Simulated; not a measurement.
# AlH3O (triplet): B3LYP, r2SCAN0, CAM-B3LYP over a scan of the distance Al1–H4 along a hydrogen transfer, cc-pVDZ, part 2 of 3

Gaussian basis; cc-pVDZ, all electrons in the functionals. Earlier steps stand in the parts before.

## 11. r2SCAN0, 1.475 Å

in.yaml

```yaml
crystal:
  periodic: [false, false, false]
  atoms:
    - {symbol: Al, position_ang: [-1.152539, 0.000000, 0.000000]}
    - {symbol: H, position_ang: [-1.945463, 1.373384, 0.000000]}
    - {symbol: H, position_ang: [-1.945463, -1.373384, 0.000000]}
    - {symbol: H, position_ang: [0.322461, 0.000000, 0.000000]}
    - {symbol: O, position_ang: [2.168461, 0.000000, 0.000000]}
basis:
  gaussian: {orbitals: cc-pVDZ}
magnetization: {spin_polarized: true, initial_magnetization: 2}
hamiltonian: {xc: {name: r2SCAN0}}
```

Run with:

```bash
dft run in.yaml --threads 1 --pin off --events-out ev --progress --plain --max-ram 2393MiB
```

The program printed, shortened:

```text
Functional definition: r2SCAN0
  name "r2SCAN0"
  cite "Bursch, Neugebauer, Ehlert & Grimme, J. Chem. Phys. 156, 134105 (2022) doi:10.1063/5.0086040"
  cite "Furness, Kaplan, Ning, Perdew & Sun, J. Phys. Chem. Lett. 11, 8208 (2020) doi:10.1021/acs.jpclett.0c02405"
  cite "Furness, Kaplan, Ning, Perdew & Sun, J. Phys. Chem. Lett. 11, 9248 (2020) doi:10.1021/acs.jpclett.0c03077"
  parent r2scan
[...]
435 factors; integrals over basis functions are off by at most 1.1e-3 eV
[...]
mean field -8685.34463144 eV, -319.1805280674 hartree, gradient 8.8e-6 eV, S^2 2.005798; 2 other end points of the search recorded, 0 dependent functions left out
reference -8685.34464267 eV, -319.1805284801 hartree; 13, 11 occupied and 34, 36 virtual orbitals, 435 factors
Total energy: -8685.34464267 eV, -319.1805284801 hartree
```

Wall time 13 s (1 thread of Arm Neoverse V1, shared host).

From the report: ⟨S²⟩ of the determinant 2.006 (pure triplet: 2.00).

## 12. r2SCAN0, 1.586 Å

in.yaml

```yaml
crystal:
  periodic: [false, false, false]
  atoms:
    - {symbol: Al, position_ang: [-1.154968, 0.000000, 0.000000]}
    - {symbol: H, position_ang: [-1.947891, 1.373384, 0.000000]}
    - {symbol: H, position_ang: [-1.947891, -1.373384, 0.000000]}
    - {symbol: H, position_ang: [0.430880, 0.000000, 0.000000]}
    - {symbol: O, position_ang: [2.166032, 0.000000, 0.000000]}
basis:
  gaussian: {orbitals: cc-pVDZ}
magnetization: {spin_polarized: true, initial_magnetization: 2}
hamiltonian: {xc: {name: r2SCAN0}}
```

Launched as before.

The program printed, shortened:

```text
Functional definition: r2SCAN0
  name "r2SCAN0"
  cite "Bursch, Neugebauer, Ehlert & Grimme, J. Chem. Phys. 156, 134105 (2022) doi:10.1063/5.0086040"
  cite "Furness, Kaplan, Ning, Perdew & Sun, J. Phys. Chem. Lett. 11, 8208 (2020) doi:10.1021/acs.jpclett.0c02405"
  cite "Furness, Kaplan, Ning, Perdew & Sun, J. Phys. Chem. Lett. 11, 9248 (2020) doi:10.1021/acs.jpclett.0c03077"
  parent r2scan
[...]
435 factors; integrals over basis functions are off by at most 1.2e-3 eV
[...]
mean field -8685.45361491 eV, -319.1845331360 hartree, gradient 2.4e-6 eV, S^2 2.008234; 2 other end points of the search recorded, 0 dependent functions left out
reference -8685.45362616 eV, -319.1845335494 hartree; 13, 11 occupied and 34, 36 virtual orbitals, 435 factors
Total energy: -8685.45362616 eV, -319.1845335494 hartree
```

Wall time 12 s (1 thread of Arm Neoverse V1, shared host).

From the report: ⟨S²⟩ of the determinant 2.008 (pure triplet: 2.00).

## 13. r2SCAN0, 1.692 Å

in.yaml

```yaml
crystal:
  periodic: [false, false, false]
  atoms:
    - {symbol: Al, position_ang: [-1.157293, 0.000000, 0.000000]}
    - {symbol: H, position_ang: [-1.950217, 1.373384, 0.000000]}
    - {symbol: H, position_ang: [-1.950217, -1.373384, 0.000000]}
    - {symbol: H, position_ang: [0.534707, 0.000000, 0.000000]}
    - {symbol: O, position_ang: [2.163707, 0.000000, 0.000000]}
basis:
  gaussian: {orbitals: cc-pVDZ}
magnetization: {spin_polarized: true, initial_magnetization: 2}
hamiltonian: {xc: {name: r2SCAN0}}
```

Launched as before.

The program printed, shortened:

```text
Functional definition: r2SCAN0
  name "r2SCAN0"
  cite "Bursch, Neugebauer, Ehlert & Grimme, J. Chem. Phys. 156, 134105 (2022) doi:10.1063/5.0086040"
  cite "Furness, Kaplan, Ning, Perdew & Sun, J. Phys. Chem. Lett. 11, 8208 (2020) doi:10.1021/acs.jpclett.0c02405"
  cite "Furness, Kaplan, Ning, Perdew & Sun, J. Phys. Chem. Lett. 11, 9248 (2020) doi:10.1021/acs.jpclett.0c03077"
  parent r2scan
[...]
435 factors; integrals over basis functions are off by at most 1.5e-3 eV
[...]
mean field -8685.43603067 eV, -319.1838869273 hartree, gradient 3.6e-6 eV, S^2 2.012722; 2 other end points of the search recorded, 0 dependent functions left out
reference -8685.43604193 eV, -319.1838873410 hartree; 13, 11 occupied and 34, 36 virtual orbitals, 435 factors
Total energy: -8685.43604193 eV, -319.1838873410 hartree
```

Run time: 13 s. Hardware: 1 thread of Arm Neoverse V1, shared host.

From the report: ⟨S²⟩ of the determinant 2.013 (pure triplet: 2.00).

From 1.586 Å: +0.018 eV.

## 14. r2SCAN0, 1.799 Å

in.yaml

```yaml
crystal:
  periodic: [false, false, false]
  atoms:
    - {symbol: Al, position_ang: [-1.159638, 0.000000, 0.000000]}
    - {symbol: H, position_ang: [-1.952561, 1.373384, 0.000000]}
    - {symbol: H, position_ang: [-1.952561, -1.373384, 0.000000]}
    - {symbol: H, position_ang: [0.639362, 0.000000, 0.000000]}
    - {symbol: O, position_ang: [2.161362, 0.000000, 0.000000]}
basis:
  gaussian: {orbitals: cc-pVDZ}
magnetization: {spin_polarized: true, initial_magnetization: 2}
hamiltonian: {xc: {name: r2SCAN0}}
```

The command is unchanged.

The program printed, shortened:

```text
Functional definition: r2SCAN0
  name "r2SCAN0"
  cite "Bursch, Neugebauer, Ehlert & Grimme, J. Chem. Phys. 156, 134105 (2022) doi:10.1063/5.0086040"
  cite "Furness, Kaplan, Ning, Perdew & Sun, J. Phys. Chem. Lett. 11, 8208 (2020) doi:10.1021/acs.jpclett.0c02405"
  cite "Furness, Kaplan, Ning, Perdew & Sun, J. Phys. Chem. Lett. 11, 9248 (2020) doi:10.1021/acs.jpclett.0c03077"
  parent r2scan
[...]
435 factors; integrals over basis functions are off by at most 1.8e-3 eV
[...]
mean field -8685.38602892 eV, -319.1820493967 hartree, gradient 7.6e-6 eV, S^2 2.019453; 2 other end points of the search recorded, 0 dependent functions left out
reference -8685.38604020 eV, -319.1820498114 hartree; 13, 11 occupied and 34, 36 virtual orbitals, 435 factors
Total energy: -8685.38604020 eV, -319.1820498114 hartree
```

It took 15 s on 1 thread of Arm Neoverse V1, shared host.

From the report: ⟨S²⟩ of the determinant 2.019 (pure triplet: 2.00).

From 1.586 Å: +0.068 eV.

## 15. r2SCAN0, 1.905 Å

in.yaml

```yaml
crystal:
  periodic: [false, false, false]
  atoms:
    - {symbol: Al, position_ang: [-1.161960, 0.000000, 0.000000]}
    - {symbol: H, position_ang: [-1.954884, 1.373384, 0.000000]}
    - {symbol: H, position_ang: [-1.954884, -1.373384, 0.000000]}
    - {symbol: H, position_ang: [0.743040, 0.000000, 0.000000]}
    - {symbol: O, position_ang: [2.159040, 0.000000, 0.000000]}
basis:
  gaussian: {orbitals: cc-pVDZ}
magnetization: {spin_polarized: true, initial_magnetization: 2}
hamiltonian: {xc: {name: r2SCAN0}}
```

Same command.

The program printed, shortened:

```text
Functional definition: r2SCAN0
  name "r2SCAN0"
  cite "Bursch, Neugebauer, Ehlert & Grimme, J. Chem. Phys. 156, 134105 (2022) doi:10.1063/5.0086040"
  cite "Furness, Kaplan, Ning, Perdew & Sun, J. Phys. Chem. Lett. 11, 8208 (2020) doi:10.1021/acs.jpclett.0c02405"
  cite "Furness, Kaplan, Ning, Perdew & Sun, J. Phys. Chem. Lett. 11, 9248 (2020) doi:10.1021/acs.jpclett.0c03077"
  parent r2scan
[...]
437 factors; integrals over basis functions are off by at most 1.8e-3 eV
[...]
mean field -8685.38482501 eV, -319.1820051537 hartree, gradient 2.4e-6 eV, S^2 2.025086; 2 other end points of the search recorded, 0 dependent functions left out
reference -8685.38483634 eV, -319.1820055702 hartree; 13, 11 occupied and 34, 36 virtual orbitals, 437 factors
Total energy: -8685.38483634 eV, -319.1820055702 hartree
```

It took 16 s on 1 thread of Arm Neoverse V1, shared host.

From the report: ⟨S²⟩ of the determinant 2.025 (pure triplet: 2.00).

From 1.586 Å: +0.069 eV.

## 16. r2SCAN0, 2.012 Å

in.yaml

```yaml
crystal:
  periodic: [false, false, false]
  atoms:
    - {symbol: Al, position_ang: [-1.164304, 0.000000, 0.000000]}
    - {symbol: H, position_ang: [-1.957228, 1.373384, 0.000000]}
    - {symbol: H, position_ang: [-1.957228, -1.373384, 0.000000]}
    - {symbol: H, position_ang: [0.847696, 0.000000, 0.000000]}
    - {symbol: O, position_ang: [2.156696, 0.000000, 0.000000]}
basis:
  gaussian: {orbitals: cc-pVDZ}
magnetization: {spin_polarized: true, initial_magnetization: 2}
hamiltonian: {xc: {name: r2SCAN0}}
```

Launched as before.

The program printed, shortened:

```text
Functional definition: r2SCAN0
  name "r2SCAN0"
  cite "Bursch, Neugebauer, Ehlert & Grimme, J. Chem. Phys. 156, 134105 (2022) doi:10.1063/5.0086040"
  cite "Furness, Kaplan, Ning, Perdew & Sun, J. Phys. Chem. Lett. 11, 8208 (2020) doi:10.1021/acs.jpclett.0c02405"
  cite "Furness, Kaplan, Ning, Perdew & Sun, J. Phys. Chem. Lett. 11, 9248 (2020) doi:10.1021/acs.jpclett.0c03077"
  parent r2scan
[...]
439 factors; integrals over basis functions are off by at most 1.4e-3 eV
[...]
mean field -8685.50430420 eV, -319.1863959330 hartree, gradient 8.6e-7 eV, S^2 2.023507; 4 other end points of the search recorded, 0 dependent functions left out
reference -8685.50431558 eV, -319.1863963514 hartree; 13, 11 occupied and 34, 36 virtual orbitals, 439 factors
Total energy: -8685.50431558 eV, -319.1863963514 hartree
```

It took 38 s on 1 thread of Arm Neoverse V1, shared host.

From the report: ⟨S²⟩ of the determinant 2.024 (pure triplet: 2.00).

From 1.586 Å: -0.051 eV.

## 17. r2SCAN0, 2.118 Å

in.yaml

```yaml
crystal:
  periodic: [false, false, false]
  atoms:
    - {symbol: Al, position_ang: [-1.166627, 0.000000, 0.000000]}
    - {symbol: H, position_ang: [-1.959551, 1.373384, 0.000000]}
    - {symbol: H, position_ang: [-1.959550, -1.373384, 0.000000]}
    - {symbol: H, position_ang: [0.951373, 0.000000, 0.000000]}
    - {symbol: O, position_ang: [2.154373, 0.000000, 0.000000]}
basis:
  gaussian: {orbitals: cc-pVDZ}
magnetization: {spin_polarized: true, initial_magnetization: 2}
hamiltonian: {xc: {name: r2SCAN0}}
```

Same command.

The program printed, shortened:

```text
Functional definition: r2SCAN0
  name "r2SCAN0"
  cite "Bursch, Neugebauer, Ehlert & Grimme, J. Chem. Phys. 156, 134105 (2022) doi:10.1063/5.0086040"
  cite "Furness, Kaplan, Ning, Perdew & Sun, J. Phys. Chem. Lett. 11, 8208 (2020) doi:10.1021/acs.jpclett.0c02405"
  cite "Furness, Kaplan, Ning, Perdew & Sun, J. Phys. Chem. Lett. 11, 9248 (2020) doi:10.1021/acs.jpclett.0c03077"
  parent r2scan
[...]
439 factors; integrals over basis functions are off by at most 1.0e-3 eV
[...]
mean field -8685.75743086 eV, -319.1956981661 hartree, gradient 5.5e-6 eV, S^2 2.015919; 4 other end points of the search recorded, 0 dependent functions left out
reference -8685.75744228 eV, -319.1956985860 hartree; 13, 11 occupied and 34, 36 virtual orbitals, 439 factors
Total energy: -8685.75744228 eV, -319.1956985860 hartree
```

Wall time 23 s (1 thread of Arm Neoverse V1, shared host).

From the report: ⟨S²⟩ of the determinant 2.016 (pure triplet: 2.00).

From 1.586 Å: -0.304 eV.

## 18. r2SCAN0, 2.225 Å

in.yaml

```yaml
crystal:
  periodic: [false, false, false]
  atoms:
    - {symbol: Al, position_ang: [-1.168971, 0.000000, 0.000000]}
    - {symbol: H, position_ang: [-1.961895, 1.373384, 0.000000]}
    - {symbol: H, position_ang: [-1.961895, -1.373384, 0.000000]}
    - {symbol: H, position_ang: [1.056029, 0.000000, 0.000000]}
    - {symbol: O, position_ang: [2.152029, 0.000000, 0.000000]}
basis:
  gaussian: {orbitals: cc-pVDZ}
magnetization: {spin_polarized: true, initial_magnetization: 2}
hamiltonian: {xc: {name: r2SCAN0}}
```

Launched as before.

The program printed, shortened:

```text
Functional definition: r2SCAN0
  name "r2SCAN0"
  cite "Bursch, Neugebauer, Ehlert & Grimme, J. Chem. Phys. 156, 134105 (2022) doi:10.1063/5.0086040"
  cite "Furness, Kaplan, Ning, Perdew & Sun, J. Phys. Chem. Lett. 11, 8208 (2020) doi:10.1021/acs.jpclett.0c02405"
  cite "Furness, Kaplan, Ning, Perdew & Sun, J. Phys. Chem. Lett. 11, 9248 (2020) doi:10.1021/acs.jpclett.0c03077"
  parent r2scan
[...]
437 factors; integrals over basis functions are off by at most 2.0e-3 eV
[...]
mean field -8686.05974438 eV, -319.2068079834 hartree, gradient 8.7e-7 eV, S^2 2.009767; 4 other end points of the search recorded, 0 dependent functions left out
reference -8686.05975585 eV, -319.2068084049 hartree; 13, 11 occupied and 34, 36 virtual orbitals, 437 factors
Total energy: -8686.05975585 eV, -319.2068084049 hartree
```

Run time: 24 s. Hardware: 1 thread of Arm Neoverse V1, shared host.

From the report: ⟨S²⟩ of the determinant 2.010 (pure triplet: 2.00).

From 1.586 Å: -0.606 eV.

## 19. r2SCAN0, 2.331 Å

in.yaml

```yaml
crystal:
  periodic: [false, false, false]
  atoms:
    - {symbol: Al, position_ang: [-1.171294, 0.000000, 0.000000]}
    - {symbol: H, position_ang: [-1.964217, 1.373384, 0.000000]}
    - {symbol: H, position_ang: [-1.964217, -1.373384, 0.000000]}
    - {symbol: H, position_ang: [1.159706, 0.000000, 0.000000]}
    - {symbol: O, position_ang: [2.149706, 0.000000, 0.000000]}
basis:
  gaussian: {orbitals: cc-pVDZ}
magnetization: {spin_polarized: true, initial_magnetization: 2}
hamiltonian: {xc: {name: r2SCAN0}}
```

Same command.

The program printed, shortened:

```text
Functional definition: r2SCAN0
  name "r2SCAN0"
  cite "Bursch, Neugebauer, Ehlert & Grimme, J. Chem. Phys. 156, 134105 (2022) doi:10.1063/5.0086040"
  cite "Furness, Kaplan, Ning, Perdew & Sun, J. Phys. Chem. Lett. 11, 8208 (2020) doi:10.1021/acs.jpclett.0c02405"
  cite "Furness, Kaplan, Ning, Perdew & Sun, J. Phys. Chem. Lett. 11, 9248 (2020) doi:10.1021/acs.jpclett.0c03077"
  parent r2scan
[...]
437 factors; integrals over basis functions are off by at most 1.4e-3 eV
[...]
mean field -8686.21978191 eV, -319.2126892538 hartree, gradient 4.2e-6 eV, S^2 2.006864; 1 other end points of the search recorded, 0 dependent functions left out
reference -8686.21979341 eV, -319.2126896767 hartree; 13, 11 occupied and 34, 36 virtual orbitals, 437 factors
Total energy: -8686.21979341 eV, -319.2126896767 hartree
```

Wall time 16 s (1 thread of Arm Neoverse V1, shared host).

From the report: ⟨S²⟩ of the determinant 2.007 (pure triplet: 2.00).

From 1.586 Å: -0.766 eV.

## 20. CAM-B3LYP, 1.475 Å

in.yaml

```yaml
crystal:
  periodic: [false, false, false]
  atoms:
    - {symbol: Al, position_ang: [-1.152539, 0.000000, 0.000000]}
    - {symbol: H, position_ang: [-1.945463, 1.373384, 0.000000]}
    - {symbol: H, position_ang: [-1.945463, -1.373384, 0.000000]}
    - {symbol: H, position_ang: [0.322461, 0.000000, 0.000000]}
    - {symbol: O, position_ang: [2.168461, 0.000000, 0.000000]}
basis:
  gaussian: {orbitals: cc-pVDZ}
magnetization: {spin_polarized: true, initial_magnetization: 2}
hamiltonian: {xc: {name: CAM-B3LYP}}
```

Launched as before.

The program printed, shortened:

```text
Functional definition: CAM-B3LYP
  name "CAM-B3LYP"
  cite "Yanai, Tew & Handy, Chem. Phys. Lett. 393, 51 (2004) doi:10.1016/j.cplett.2004.06.011"
  cite "Iikura, Tsuneda, Yanai & Hirao, J. Chem. Phys. 115, 3540 (2001) doi:10.1063/1.1383587"
  cite "Becke, Phys. Rev. A 38, 3098 (1988) doi:10.1103/PhysRevA.38.3098"
  cite "Lee, Yang & Parr, Phys. Rev. B 37, 785 (1988) doi:10.1103/PhysRevB.37.785"
[...]
435 factors; integrals over basis functions are off by at most 1.1e-3 eV
168 factors; integrals over basis functions are off by at most 1.3e-5 eV
[...]
mean field -8686.77342359 eV, -319.2330352104 hartree, gradient 3.5e-6 eV, S^2 2.003952; 2 other end points of the search recorded, 0 dependent functions left out
reference -8686.77353136 eV, -319.2330391711 hartree; 13, 11 occupied and 34, 36 virtual orbitals, 435 factors
Total energy: -8686.77353136 eV, -319.2330391711 hartree
```

Run time: 5.5 s. Hardware: 1 thread of Arm Neoverse V1, shared host.

From the report: ⟨S²⟩ of the determinant 2.004 (pure triplet: 2.00).

[end of part 2 of 3]
